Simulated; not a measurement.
Species: SiF$_{4}$, charge 0, singlet. SiF4 (tetrafluorosilane, SMILES F[Si](F)(F)F).
B3LYP-D3(BJ)/def2-TZVP minimum from the program:
```
Si
F 1 1.5673
F 1 1.5673 2 109.47
F 1 1.5673 2 109.47 3 -120.00
F 1 1.5673 2 109.47 4 -120.00
```

Total energies in hartree. UHF or UKS for unpaired electrons; spin-orbit terms are left out. Cores are frozen in correlated methods. No relativity.

```tsv
species	HF/cc-pV(T+d)Z	CCSD(T)/cc-pV(T+d)Z	HF/cc-pV(Q+d)Z	CCSD(T)/cc-pV(Q+d)Z	CCSD(T)/cc-pV(D+d)Z	CCSDT(Q)/cc-pV(D+d)Z
1: SiF4 (SMILES F[Si](F)(F)F)	-687.15753	-688.29793	-687.20187	-688.44639	-687.81621	-687.81861
2: Si (triplet)	-288.85649	-288.93344	-288.85845	-288.93781	-288.91643	-288.91690
3: F (doublet)	-99.40552	-99.62036	-99.41377	-99.65026	-99.52757	-99.52776
```

Problem. Work out the enthalpy of formation at 298 K (by atomisation, with harmonic B3LYP-D3(BJ) thermal terms and the atoms' measured values of the G2/97 table; no spin-orbit terms) in kJ/mol: take Hartree-Fock from cc-pV(Q+d)Z, extrapolate the CCSD(T) correlation energy as X^-3 (X = 3, 4), and add CCSDT(Q) - CCSD(T) in cc-pV(D+d)Z. The further terms named in the bracket sum to +0.29813 hartree. 1 hartree = 2625.5 kJ/mol.

Solution. 
Species 1: correlation (64·(-1.24452) - 27·(-1.14040))/37 = -1.32050; step -0.00240; E1 = -687.20187 + (-1.32050) + (-0.00240) = -688.52477
Species 2: correlation (64·(-0.07936) - 27·(-0.07695))/37 = -0.08112; step -0.00047; E2 = -288.85845 + (-0.08112) + (-0.00047) = -288.94004
Species 3: correlation (64·(-0.23649) - 27·(-0.21484))/37 = -0.25229; step -0.00019; E3 = -99.41377 + (-0.25229) + (-0.00019) = -99.66625
+1·E1 -1·E2 -4·E3 +0.29813 = -0.62160 hartree = -1632.0 kJ/mol. Measured: -386.0 kcal/mol, -1615.0 kJ/mol (G2/97 table in ASE (Curtiss et al.)); atomic spin-orbit terms, which the calculations lack, would raise the computed values. The composite differs from it by -17.0 kJ/mol; core, relativistic and spin-orbit terms are not in it.
